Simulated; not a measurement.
Bi$_{2}$Se$_{3}$:
```
CELL_PARAMETERS angstrom
      2.05182     1.18462     9.31245
     -2.05182     1.18462     9.31245
      0.00000    -2.36924     9.31245
ATOMIC_POSITIONS crystal
  Bi 0.40127 0.40127 0.40127
  Bi 0.59873 0.59873 0.59873
  Se 0.00000 0.00000 0.00000
  Se 0.20944 0.20944 0.20944
  Se 0.79056 0.79056 0.79056
```

Relaxed with LDA.

Task: Which orbitals make up the states near the Fermi level in plane-wave PAW LDA?

Result: Within 0.5 eV of the Fermi level: Se 4p 69 %, Bi 6p 17 %, Bi 6s 8 %. Projections are on Löwdin-orthogonalised atomic valence shells; empty p or d shells of many metals are not among them.

Task: Tabulate the density of states.

Result: States/eV per cell of 5 atoms, in 0.25 eV bins, energy from the Fermi level.

```
E (eV)  total  Se 4p  Bi 6p  Se 4s
------  -----  -----  -----  -----
-7.85    0.00   0.00   0.00   0.00
-7.60    0.00   0.00   0.00   0.00
-7.35    0.00   0.00   0.00   0.00
-7.10    0.00   0.00   0.00   0.00
-6.85    0.00   0.00   0.00   0.00
-6.60    0.00   0.00   0.00   0.00
-6.35    0.00   0.00   0.00   0.00
-6.10    0.00   0.00   0.00   0.00
-5.85    0.19   0.11   0.08   0.00
-5.60    1.12   0.62   0.46   0.02
-5.35    1.94   1.08   0.80   0.03
-5.10    1.65   0.94   0.67   0.03
-4.85    1.77   1.04   0.68   0.02
-4.60    2.76   1.69   0.99   0.04
-4.35    3.23   2.01   1.11   0.06
-4.10    3.91   2.48   1.29   0.08
-3.85    3.93   2.52   1.25   0.09
-3.60    4.70   3.01   1.48   0.12
-3.35    3.99   2.63   1.19   0.09
-3.10    4.52   3.04   1.28   0.09
-2.85    4.22   2.83   1.19   0.10
-2.60    3.65   2.47   0.99   0.09
-2.35    3.75   2.72   0.84   0.08
-2.10    3.41   2.65   0.59   0.06
-1.85    3.91   3.19   0.50   0.06
-1.60    3.91   3.31   0.37   0.05
-1.35    4.28   3.66   0.32   0.05
-1.10    3.61   2.99   0.28   0.05
-0.85    4.42   3.64   0.29   0.05
-0.60    2.61   2.10   0.18   0.03
-0.35    0.51   0.38   0.06   0.01
-0.10    0.01   0.00   0.00   0.00
0.15     0.01   0.00   0.01   0.00
0.40     0.10   0.02   0.06   0.01
0.65     0.44   0.10   0.27   0.05
0.90     1.28   0.32   0.79   0.12
1.15     2.74   0.77   1.65   0.20
1.40     3.70   1.09   2.24   0.21
1.65     3.38   1.03   2.06   0.13
1.90     4.28   1.42   2.51   0.11
2.15     3.64   1.28   2.05   0.08
2.40     3.30   1.19   1.86   0.06
2.65     3.02   1.09   1.70   0.05
2.90     3.71   1.32   2.01   0.06
3.15     3.06   1.11   1.69   0.04
3.40     3.02   1.11   1.65   0.03
3.65     3.94   1.44   1.93   0.03
3.90     3.35   1.06   1.28   0.02
4.15     3.35   0.99   1.17   0.02
4.40     2.70   0.75   0.84   0.01
4.65     2.42   0.58   0.63   0.01
```

Space group R-3m. The LDA relaxation kept the symmetry of its start. A crystal of weakly bound layers computed without a dispersion correction: the cell and the soft elastic constants depend strongly on that. The measured gap is 0.30 eV (temperature not stated; as given in Sudong Park, Byungki Ryu, Journal of the Korean Physical Society (2016), arXiv:1610.06451), which this level misses. Spin–orbit coupling is left out wherever it is not named.

Potentials: the earlier of the program's two PAW sets. The files were generated under PBE; for other functionals the program regenerates the frozen cores, and for LDA and PBEsol the local potential too.
